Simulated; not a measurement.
### Question
PdS$_{2}$ in space group Pbca (No. 61; Pd on 4a, S on 8c) is relaxed with DFT-PBE with PAW potentials. What lattice parameters of the conventional cell result?

### Answer
a = 5.492 Å, b = 5.586 Å, c = 8.808 Å.

### Question
Give the free coordinates with the occupied sites.

### Answer
In one choice of origin and axes:

| atom | site | symmetry | x | y | z |
|---|---|---|---|---|---|
| Pd | 4a | -1 | 0.0000 | 0.0000 | 0.0000 |
| S | 8c | 1 | 0.1053 | 0.1115 | 0.4287 |

### Question
Is it a metal or does it have a gap at this level?

### Answer
A gap of 0.71 eV, indirect.

Measured, for comparison: gap (eV) 0.70 [indirect, bulk, cited; temperature not stated; as given in Two-dimensional noble-metal chalcogenides and phosphochalcogenides, Angew. Chem. Int. Ed. (2020), anie201914886, PMC7463173] against 0.71 (no spin–orbit coupling). The calculation is for a static lattice.

The workflow started from a Materials Project entry (that database holds measured and hypothetical structures alike); the Crystallography Open Database files this formula in space group No. 61, but the cells were not matched. Whether it is the stable phase at ambient conditions was not checked. Symmetry was held in the PBE relaxation; whether a distortion lowers the energy is not shown. No spin polarisation was allowed. The volume lies over 15 % above that of the usual cell of this phase: another minimum, or an error of the functional. A crystal of weakly bound layers computed without a dispersion correction: the cell and the soft elastic constants depend strongly on that. Scalar-relativistic: spin–orbit coupling is off unless named, which matters more the heavier the elements.

Potentials: the later of the program's two PAW sets.
